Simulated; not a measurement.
Tc, first-principles data

Tc:
```xyz
2
Lattice="2.7366 0.0000 0.0000 -1.3683 2.3699 0.0000 0.0000 0.0000 4.3807" Properties=species:S:1:pos:R:3 pbc="T T T"
Tc     0.0000     1.5800     3.2856
Tc     1.3683     0.7900     1.0952
```

Space group P6_3/mmc (No. 194), hcp (Mg type); conventional cell a = b = 2.737 Å, c = 4.381 Å, α = β = 90.00°, γ = 120.00°.

Method: the unnamed program at the r²SCAN level (PAW). Structure relaxed to zero pressure with the same functional. Other levels are named where they apply.

Cell and energy:

| Item | Result |
|---|---|
| Volume per atom | 14.21 Å³ |
| Density | 11.44 g/cm³ |

Electronic structure:

| Property | Value |
|---|---|
| Electronic character | metallic (no gap) |
| Density of states at the Fermi level | 0.87 states/eV per atom (mean over ±0.08 eV) |
| Gap with spin–orbit coupling | none (metallic) |

Mechanics:

| Item | Value |
|---|---|
| Bulk modulus (Birch–Murnaghan fit) | 319 GPa |
| Pressure derivative B′ | 4.4 |
| Elastic constants (relaxed ions, GPa) | C11 = 504, C12 = 246, C13 = 204, C33 = 558, C44 = 137 |
| Mechanical stability | stable (all eigenvalues of C positive) |
| Hill bulk and shear moduli | 319 and 140 GPa |
| Young's modulus | 367 GPa |
| Poisson's ratio | 0.31 |
| Debye temperature from the elastic constants | 481 K |

Phonons:

| Property | Result |
|---|---|
| Highest zone-centre frequency | 16.2 meV |
| Zone-centre stability | unstable, softest mode 54i cm⁻¹ |

Measured values beside these (the calculation is for a static lattice, so differences also hold thermal and zero-point effects unless the basis says static lattice):

| quantity | measured | r²SCAN | basis and source |
|---|---|---|---|
| B₀ (GPa) | 303 | 319 | static lattice; 0 K; zero-point energy and finite temperature contributions removed; as given in Vázquez-Parga, Fernández-Martínez, Viñes, J. Chem. Theory Comput. (2023), doi:10.1021/acs.jctc.3c00612 |

Symmetry was held in the r²SCAN relaxation. The run is not spin-polarised. As this level gives no gap, shear constants depend on the k-mesh and smearing (Fermi–Dirac, 0.1 eV here). As this level gives no gap, phonon frequencies hold no LO–TO term and depend on the k-mesh and smearing (Fermi–Dirac, 0.1 eV here). Axis ratios of metals converge slowly with the k-mesh, so a and c are less sure than the volume. Scalar-relativistic: spin–orbit coupling is off unless named, which matters more the heavier the elements.

Potentials: the later of the program's two PAW sets.
